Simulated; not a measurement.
# Al2H2 (singlet): one geometry, many settings at distance Al1–H3 = 1.494 Å

Aim: run Al2H2 (singlet) at one geometry under a spread of methods and options, and see what each costs and gives.

The runs use an electronic-structure code, Gaussian basis; the settings change from run to run.

20 further runs of the same task are left out: 13 that didn't finish, 7 set aside as unsound or not needed.

## Step 1: What is computed

The geometry derives from a PBE0/def2-TZVP stationary point (not a proven minimum). One bond is set to the value named and the two fragments are kept rigid.

4 atoms, charge 0, spin multiplicity 1.

Atoms are counted from 1 here; the program's logs count them from 0.

Bond lengths: Al1–Al2 2.635 Å, Al1–H3 1.494 Å, Al2–H4 1.622 Å. Angles: Al2–Al1–H3 120.2°, Al1–Al2–H4 120.2°.

Coordinates:

```mol
Al2H2
  3D, bonds by distance, orders not assigned

  4  3  0  0  0  0  0  0  0  0999 V2000
    0.0000   -0.1517    1.3098 Al  0  0
    0.0000    0.1554   -1.3070 Al  0  0
    0.0000    1.0431    2.2068 H   0  0
    0.0000   -1.1420   -2.2811 H   0  0
  1  2  8  0
  1  3  8  0
  2  4  8  0
M  END
```

## Step 2: MP2 on RHF/def2-SVP

The input, in.yaml:

```yaml
crystal:
  periodic: [false, false, false]
  atoms:
    - {symbol: Al, position_ang: [0.000000, -0.151655, 1.309777]}
    - {symbol: Al, position_ang: [0.000000, 0.155353, -1.307001]}
    - {symbol: H, position_ang: [0.000000, 1.043069, 2.206811]}
    - {symbol: H, position_ang: [0.000000, -1.142049, -2.281128]}
basis:
  gaussian: {orbitals: def2-SVP}
magnetization: {spin_polarized: false}
correlation: {method: mp2, electrons: outside_noble_gas}
output: {forces: true}
```

Started as:

```sh
> dft run in.yaml --threads 1 --pin off --events-out ev --progress --plain --max-ram 2393MiB
```

Output:

```text
Functional definition: HF
  name "HF"
  cite "Fock, Z. Phys. 61, 126 (1930) doi:10.1007/BF01340294"
  parent pbe
  exchange = exact_x
  correlation = 0
422 factors; integrals over basis functions are off by at most 1.1e-3 eV
mean field evaluation 1: about -13190.1730 eV, gradient 8.7e0 eV
mean field evaluation 2: about -13190.1756 eV, gradient 8.7e0 eV
mean field evaluation 4: about -13190.7372 eV, gradient 6.0e-1 eV
mean field evaluation 8: about -13190.7418 eV, gradient 4.8e-5 eV
mean field -13190.74182919 eV, -484.7508212167 hartree, gradient 2.2e-6 eV, S^2 0.000000; 0 other end points of the search recorded, 0 dependent functions left out; unrestricted orbitals would lower it
mean field evaluation 16: about -13191.1173 eV, gradient 4.2e-1 eV
10 core orbitals not correlated: weight in the atoms' cores, before any rotation towards them, 1.000 or more for the frozen orbitals, at most 0.000 for the correlated occupied ones
reference -13190.74182919 eV, -484.7508212167 hartree; 4, 4 occupied and 32, 32 virtual orbitals, 422 factors
second order -3.07699744 eV of doubles, -0.00000000 eV of singles
the calculation of the forces begins
Total energy: -13193.81882662 eV, -484.8638987868 hartree
Atom 0 at     0.000000    -0.151655     1.309777 Å, force     0.000000    -1.406685    -1.144196 eV/Å
Atom 1 at     0.000000     0.155353    -1.307001 Å, force    -0.000000    -0.185760    -0.065326 eV/Å
Atom 2 at     0.000000     1.043069     2.206811 Å, force    -0.000000     1.433449     1.107016 eV/Å
Atom 3 at     0.000000    -1.142049    -2.281128 Å, force     0.000000     0.158996     0.102506 eV/Å
Dipole moment:    -0.000000     0.045035     0.066421 e Å
```

Run time: 0.39 s. Hardware: 1 thread of Arm Neoverse V1, shared host.

## Step 3: CISD/def2-SVPD

Edit in.yaml of step 2 so:

```diff
@@ -8,5 +8,3 @@
 basis:
-  gaussian: {orbitals: def2-SVP}
-magnetization: {spin_polarized: false}
-correlation: {method: mp2, electrons: outside_noble_gas}
-output: {forces: true}
+  gaussian: {orbitals: def2-SVPD, fitting: {mean_field: def2-universal-jkfit}}
+correlation: {active_space: {ras: {orbitals: [4, 0, 50], electrons: 8, max_holes: 2, max_particles: 2}, fixed_orbitals: true}}
```

Launched as before.

Output:

```text
Functional definition: HF
  name "HF"
  cite "Fock, Z. Phys. 61, 126 (1930) doi:10.1007/BF01340294"
  parent pbe
  exchange = exact_x
  correlation = 0
292 factors; integrals over basis functions are off by at most 4.2e-1 eV
mean field evaluation 1: about -13190.2227 eV, gradient 8.8e0 eV
mean field evaluation 2: about -13190.7463 eV, gradient 2.6e0 eV
mean field evaluation 4: about -13190.8138 eV, gradient 1.7e-1 eV
mean field -13190.81435190 eV, -484.7534863771 hartree, gradient 1.5e-6 eV, S^2 0.000000; 0 other end points of the search recorded, 0 dependent functions left out
reference -13190.81435190 eV, -484.7534863771 hartree; 14, 14 occupied and 50, 50 virtual orbitals, 292 factors
state -13194.76632150 eV, -484.8987185811 hartree
Total energy: -13194.76632150 eV, -484.8987185811 hartree
```

It took 0.96 s on 1 thread of Arm Neoverse V1, shared host.

From the report: 31,037 determinants.

## Step 4: BCCD on UHF/def2-SVP

The input, in.yaml:

```yaml
crystal:
  periodic: [false, false, false]
  atoms:
    - {symbol: Al, position_ang: [0.000000, -0.151655, 1.309777]}
    - {symbol: Al, position_ang: [0.000000, 0.155353, -1.307001]}
    - {symbol: H, position_ang: [0.000000, 1.043069, 2.206811]}
    - {symbol: H, position_ang: [0.000000, -1.142049, -2.281128]}
basis:
  gaussian: {orbitals: def2-SVP}
magnetization: {spin_polarized: true, initial_magnetization: 0}
hamiltonian: {pseudopotentials: {relativity: scalar}}
correlation: {method: bccd, electrons: outside_noble_gas}
scf: {lower_state_search: full}
```

Same command.

Output:

```text
Functional definition: HF
  name "HF"
  cite "Fock, Z. Phys. 61, 126 (1930) doi:10.1007/BF01340294"
  parent pbe
  exchange = exact_x
  correlation = 0
422 factors; integrals over basis functions are off by at most 1.1e-3 eV
mean field evaluation 1: about -13211.7661 eV, gradient 6.2e0 eV
mean field evaluation 2: about -13211.7687 eV, gradient 6.2e0 eV
mean field evaluation 4: about -13212.3296 eV, gradient 4.3e-1 eV
mean field evaluation 8: about -13212.3343 eV, gradient 1.1e-6 eV
mean field evaluation 16: about -13212.6716 eV, gradient 1.2e0 eV
mean field evaluation 32: about -13212.5673 eV, gradient 1.0e0 eV
mean field evaluation 64: about -13212.7144 eV, gradient 6.4e-5 eV
mean field evaluation 96: about -13211.5280 eV, gradient 4.3e0 eV
mean field evaluation 128: about -13212.1532 eV, gradient 2.2e0 eV
mean field evaluation 160: about -13209.9055 eV, gradient 4.8e0 eV
mean field evaluation 192: about -13211.8188 eV, gradient 2.6e-3 eV
mean field evaluation 224: about -13212.7144 eV, gradient 1.7e-3 eV
mean field evaluation 256: about -13210.2893 eV, gradient 1.8e-2 eV
mean field evaluation 288: about -13211.7021 eV, gradient 7.0e-1 eV
mean field evaluation 320: about -13209.2144 eV, gradient 3.6e-2 eV
mean field evaluation 352: about -13211.8188 eV, gradient 4.1e-3 eV
mean field evaluation 384: about -13209.1860 eV, gradient 8.8e-1 eV
mean field evaluation 416: about -13211.8005 eV, gradient 5.2e-1 eV
mean field evaluation 448: about -13209.2137 eV, gradient 1.9e-2 eV
mean field evaluation 480: about -13212.3343 eV, gradient 1.1e-2 eV
mean field evaluation 512: about -13210.2081 eV, gradient 1.6e0 eV
mean field evaluation 544: about -13209.2875 eV, gradient 1.9e-1 eV
mean field evaluation 576: about -13209.0253 eV, gradient 1.9e0 eV
mean field evaluation 608: about -13211.8145 eV, gradient 3.8e-2 eV
mean field -13212.71439211 eV, -485.5582980106 hartree, gradient 1.7e-6 eV, S^2 0.725418; 18 other end points of the search recorded, 0 dependent functions left out
determinant -13212.71439211 eV, -485.5582980106 hartree, with singles and doubles -13216.33635592 eV, -485.6914027257 hartree
determinant -13211.81882351 eV, -485.5253864715 hartree, with singles and doubles -13215.43413595 eV, -485.6582467530 hartree
determinant -13210.28933176 eV, -485.4691786865 hartree, with singles and doubles -13214.91652920 eV, -485.6392250561 hartree
determinant -13209.49032354 eV, -485.4398156758 hartree, with singles and doubles -13213.00874925 eV, -485.5691154358 hartree
determinant -13209.28658742 eV, -485.4323285116 hartree, with singles and doubles -13213.48369518 eV, -485.5865693768 hartree
10 core orbitals not correlated: weight in the atoms' cores, before any rotation towards them, 1.000 or more for the frozen orbitals, at most 0.000 for the correlated occupied ones
reference -13212.71439211 eV, -485.5582980106 hartree; 4, 4 occupied and 32, 32 virtual orbitals, 422 factors
second order -2.55581177 eV of doubles, -0.00000000 eV of singles
cycle   1  -3.71545814 eV  change   -9.3e-2 eV  update   5.9e-2
cycle   2  -3.68326265 eV  change    3.2e-2 eV  update   2.8e-2
cycle   3  -3.66862453 eV  change    1.5e-2 eV  update   2.0e-2
cycle   4  -3.68129864 eV  change   -1.3e-2 eV  update   1.5e-2
cycle   5  -3.70792489 eV  change   -2.7e-2 eV  update   1.1e-2
cycle   6  -3.71196789 eV  change   -4.0e-3 eV  update   6.9e-3
cycle   7  -3.71110070 eV  change    8.7e-4 eV  update   4.7e-3
cycle   8  -3.70347347 eV  change    7.6e-3 eV  update   2.8e-3
cycle   9  -3.70122336 eV  change    2.3e-3 eV  update   9.9e-4
cycle  10  -3.70005380 eV  change    1.2e-3 eV  update   3.9e-4
cycle  11  -3.70016723 eV  change   -1.1e-4 eV  update   1.5e-4
cycle  12  -3.69995277 eV  change    2.1e-4 eV  update   7.2e-5
cycle  13  -3.69996567 eV  change   -1.3e-5 eV  update   2.6e-5
cycle  14  -3.69996543 eV  change    2.3e-7 eV  update   1.1e-5
cycle  15  -3.69997085 eV  change   -5.4e-6 eV  update   5.3e-6
Total energy: -13216.41436296 eV, -485.6942694315 hartree
Relativity: scalar
```

Run time: 4.6 s. Hardware: 1 thread of Arm Neoverse V1, shared host.

From the report: ⟨S²⟩ of the determinant 0.725 (pure singlet: 0.00); correlation -3.7000 eV; largest double amplitude 0.23. The determinant is far from a pure spin state, so its energy mixes those of several spin states (harmless only where they are near-degenerate, as at dissociation).

## Step 5: NEVPT2(6,4)/6-31G

The input, in.yaml:

```yaml
crystal:
  periodic: [false, false, false]
  atoms:
    - {symbol: Al, position_ang: [0.000000, -0.151655, 1.309777]}
    - {symbol: Al, position_ang: [0.000000, 0.155353, -1.307001]}
    - {symbol: H, position_ang: [0.000000, 1.043069, 2.206811]}
    - {symbol: H, position_ang: [0.000000, -1.142049, -2.281128]}
basis:
  gaussian: {orbitals: 6-31G}
correlation: {method: sc_nevpt2, electrons: all, active_space: {window: {electrons: 6, orbitals: 4}}}
```

Same command.

Output:

```text
Functional definition: HF
  name "HF"
  cite "Fock, Z. Phys. 61, 126 (1930) doi:10.1007/BF01340294"
  parent pbe
  exchange = exact_x
  correlation = 0
340 factors; integrals over basis functions are off by at most 1.5e-4 eV
mean field evaluation 1: about -13193.1008 eV, gradient 7.2e0 eV
mean field evaluation 2: about -13193.1033 eV, gradient 7.2e0 eV
mean field evaluation 4: about -13193.5486 eV, gradient 4.7e-1 eV
mean field evaluation 8: about -13193.5516 eV, gradient 3.6e-4 eV
mean field -13193.55162531 eV, -484.8540793197 hartree, gradient 2.9e-6 eV, S^2 0.000000; 0 other end points of the search recorded, 0 dependent functions left out; unrestricted orbitals would lower it
reference -13193.55162531 eV, -484.8540793197 hartree; 14, 14 occupied and 16, 16 virtual orbitals, 340 factors
state -13194.25795404 eV, -484.8800364216 hartree
state -13194.25795404 eV, -484.8800364216 hartree; corrected -13195.72141954 eV, -484.9338177867 hartree
Total energy: -13195.72141954 eV, -484.9338177867 hartree
```

Run time: 0.57 s. Hardware: 1 thread of Arm Neoverse V1, shared host.

From the report: 16 determinants; active occupations 2.00, 2.00, 1.79, 0.21.

## Step 6: BCCD on RHF/6-31G

Edit in.yaml of step 5 so:

```diff
@@ -9,2 +9,4 @@
   gaussian: {orbitals: 6-31G}
-correlation: {method: sc_nevpt2, electrons: all, active_space: {window: {electrons: 6, orbitals: 4}}}
+magnetization: {spin_polarized: false}
+hamiltonian: {pseudopotentials: {relativity: scalar}}
+correlation: {method: bccd, electrons: outside_noble_gas}
```

Same command.

Output:

```text
Functional definition: HF
  name "HF"
  cite "Fock, Z. Phys. 61, 126 (1930) doi:10.1007/BF01340294"
  parent pbe
  exchange = exact_x
  correlation = 0
340 factors; integrals over basis functions are off by at most 1.5e-4 eV
mean field evaluation 1: about -13214.6842 eV, gradient 7.2e0 eV
mean field evaluation 2: about -13214.6868 eV, gradient 7.2e0 eV
mean field evaluation 4: about -13215.1313 eV, gradient 4.7e-1 eV
mean field evaluation 8: about -13215.1343 eV, gradient 3.5e-4 eV
mean field evaluation 16: about -13215.1343 eV, gradient 2.8e-6 eV
mean field evaluation 32: about -13212.0402 eV, gradient 7.7e-2 eV
mean field -13215.13430410 eV, -485.6472281358 hartree, gradient 2.8e-6 eV, S^2 0.000000; 1 other end points of the search recorded, 0 dependent functions left out; unrestricted orbitals would lower it
determinant -13215.13430410 eV, -485.6472281358 hartree, with singles and doubles -13217.80338485 eV, -485.7453150445 hartree
determinant -13212.04028740 eV, -485.5335251193 hartree, with singles and doubles -13215.15213982 eV, -485.6478835864 hartree
10 core orbitals not correlated: weight in the atoms' cores, before any rotation towards them, 1.000 or more for the frozen orbitals, at most 0.000 for the correlated occupied ones
reference -13215.13430410 eV, -485.6472281358 hartree; 4, 4 occupied and 16, 16 virtual orbitals, 340 factors
second order -1.82081588 eV of doubles, -0.00000000 eV of singles
cycle   1  -2.66367808 eV  change    5.4e-3 eV  update   7.7e-3
cycle   2  -2.65998321 eV  change    3.7e-3 eV  update   2.3e-3
cycle   3  -2.65778878 eV  change    2.2e-3 eV  update   1.1e-3
cycle   4  -2.65753201 eV  change    2.6e-4 eV  update   4.5e-4
cycle   5  -2.65759708 eV  change   -6.5e-5 eV  update   1.7e-4
cycle   6  -2.65765052 eV  change   -5.3e-5 eV  update   7.2e-5
cycle   7  -2.65768145 eV  change   -3.1e-5 eV  update   3.3e-5
cycle   8  -2.65768703 eV  change   -5.6e-6 eV  update   1.2e-5
cycle   9  -2.65768526 eV  change    1.8e-6 eV  update   4.9e-6
Total energy: -13217.79198936 eV, -485.7448962677 hartree
Relativity: scalar
```

Run time: 0.42 s. Hardware: 1 thread of Arm Neoverse V1, shared host.

From the report: correlation -2.6577 eV; largest double amplitude 0.24.

## Step 7: CCSD(T)/6-31G

The input, in.yaml:

```yaml
crystal:
  periodic: [false, false, false]
  atoms:
    - {symbol: Al, position_ang: [0.000000, -0.151655, 1.309777]}
    - {symbol: Al, position_ang: [0.000000, 0.155353, -1.307001]}
    - {symbol: H, position_ang: [0.000000, 1.043069, 2.206811]}
    - {symbol: H, position_ang: [0.000000, -1.142049, -2.281128]}
basis:
  gaussian: {orbitals: 6-31G, fitting: {mean_field: def2-universal-jkfit}}
magnetization: {spin_polarized: true, initial_magnetization: 0}
hamiltonian: {xc: {name: PBE0}}
correlation: {method: ccsd_t, electrons: outside_noble_gas, diis_vectors: 12}
```

The command is unchanged.

Output:

```text
Functional definition: PBE0
  name "PBE0"
  cite "Adamo & Barone, J. Chem. Phys. 110, 6158 (1999) doi:10.1063/1.478522"
  cite "Perdew, Burke & Ernzerhof, Phys. Rev. Lett. 77, 3865 (1996) doi:10.1103/PhysRevLett.77.3865"
  parent pbe
  parameter a = 0.25
  parameter kappa = 0.804
  parameter beta = 0.06672455060314922
  exchange = (1 - a)*pbe_x(kappa = kappa, mu = beta*pi^2/3) + a*exact_x
  correlation = pbe_c(beta = beta)
292 factors; integrals over basis functions are off by at most 1.0e-1 eV
mean field evaluation 1: about -13215.8289 eV, gradient 6.1e0 eV
mean field evaluation 2: about -13215.8290 eV, gradient 6.1e0 eV
mean field evaluation 4: about -13216.2058 eV, gradient 3.6e-1 eV
mean field evaluation 8: about -13216.2075 eV, gradient 4.5e-3 eV
mean field evaluation 16: about -13216.2083 eV, gradient 1.8e-1 eV
mean field evaluation 32: about -13216.2063 eV, gradient 4.7e-2 eV
mean field -13216.21032511 eV, -485.6867711787 hartree, gradient 2.4e-6 eV, S^2 0.104729; 5 other end points of the search recorded, 0 dependent functions left out
10 core orbitals not correlated: weight in the atoms' cores, before any rotation towards them, 1.000 or more for the frozen orbitals, at most 0.000 for the correlated occupied ones
reference -13193.38992848 eV, -484.8481370708 hartree; 4, 4 occupied and 16, 16 virtual orbitals, 292 factors
second order -1.90663043 eV of doubles, -0.14044669 eV of singles
cycle   1  -2.46417750 eV  change   -4.2e-1 eV  update   7.9e-2
cycle   2  -2.70187054 eV  change   -2.4e-1 eV  update   4.1e-2
cycle   3  -2.72719760 eV  change   -2.5e-2 eV  update   2.2e-2
cycle   4  -2.74024428 eV  change   -1.3e-2 eV  update   1.7e-2
cycle   5  -2.75225213 eV  change   -1.2e-2 eV  update   1.1e-2
cycle   6  -2.75500046 eV  change   -2.7e-3 eV  update   5.7e-3
cycle   7  -2.75876160 eV  change   -3.8e-3 eV  update   2.5e-3
cycle   8  -2.76028254 eV  change   -1.5e-3 eV  update   9.9e-4
cycle   9  -2.75970211 eV  change    5.8e-4 eV  update   3.2e-4
cycle  10  -2.75983929 eV  change   -1.4e-4 eV  update   1.3e-4
cycle  11  -2.75990899 eV  change   -7.0e-5 eV  update   4.7e-5
cycle  12  -2.75987971 eV  change    2.9e-5 eV  update   1.7e-5
cycle  13  -2.75988441 eV  change   -4.7e-6 eV  update   8.7e-6
perturbative correction -0.07856038 eV, -0.0028870408 hartree
Total energy: -13196.22837328 eV, -484.9524479930 hartree
```

It took 3.9 s on 1 thread of Arm Neoverse V1, shared host.

From the report: ⟨S²⟩ of the determinant 0.105 (pure singlet: 0.00); correlation -2.8384 eV; T1 0.037; largest double amplitude 0.25. The orbitals are Kohn-Sham ones, so correlation energy and T1 don't compare with those on Hartree-Fock orbitals.

## Step 8: The runs in one table

Where basis and cores are those of an earlier FCI/6-31G run (-13196.3256 eV), and the state is the same kind, the miss against it is given.

```csv
level,correlated,functions,energy (eV),from FCI (meV),time
MP2 on RHF/def2-SVP,outside noble gas,46,-13193.8188,,0.39 s
CISD/def2-SVPD,outside noble gas,64,-13194.7663,,0.96 s
BCCD on UHF/def2-SVP (relativity set),outside noble gas,46,-13216.4144,,4.6 s
"NEVPT2(6,4)/6-31G",all,30,-13195.7214,,0.57 s
BCCD on RHF/6-31G (relativity set),outside noble gas,30,-13217.7920,,0.42 s
CCSD(T)/6-31G (on PBE0 orbitals),outside noble gas,30,-13196.2284,97.2,3.9 s
```

## Step 9: Results

| quantity | value |
| --- | --- |
| runs | 6 |
| quickest | MP2 on RHF/def2-SVP, 0.39 s |
| slowest | BCCD on UHF/def2-SVP (relativity set), 4.6 s |

Total energies in different bases, with other cores or another treatment of relativity can't be set against each other. BCCD on UHF/def2-SVP (relativity set) took 12 times as long as MP2 on RHF/def2-SVP; the jobs differ in more than the method. Cores frozen from Kohn-Sham orbitals shift the total energy.
